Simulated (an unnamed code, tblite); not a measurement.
Lattice parameter a of 2H MoS₂: levels of theory against measurement

Reference value: 3.16 Å (measured, 300 K, no zero-point or thermal correction; as tabulated in arXiv:1605.07067).

What do IPEA1-xTB, LDA, PBE, r²SCAN+rVV10, HSE06 give, and how far is each from the reference?


```tsv
level (code)	value (Å)	difference (%)
IPEA1-xTB (tblite)	3.184	+0.76
LDA (unnamed code)	3.122	-1.20
PBE (unnamed code)	3.185	+0.79
r²SCAN+rVV10 (unnamed code)	3.173	+0.41
HSE06 (unnamed code)	3.150	-0.32
```

The reference is not for a static lattice or low temperature, so close values are not ranked against it.

The reference has no zero-point or thermal correction, while the calculations are for a static lattice, so the differences are not the levels' errors alone. A static lattice is as a rule a little smaller than the measured one.  IPEA1-xTB: this parameter set was refitted to ionisation energies, not structures. IPEA1-xTB: the run uses a supercell at the zone centre in place of a k mesh. LDA, PBE, HSE06: the cell comes from a level without a dispersion term, which matters for the spacing of layers, chains or molecules. Cutoffs and k meshes differ between the levels. The unnamed code's density-functional and Hartree–Fock values are scalar-relativistic unless marked +SOC, with PAW data made under PBE.

Differences are worked out from the printed values.

The unnamed code is an electronic-structure program.
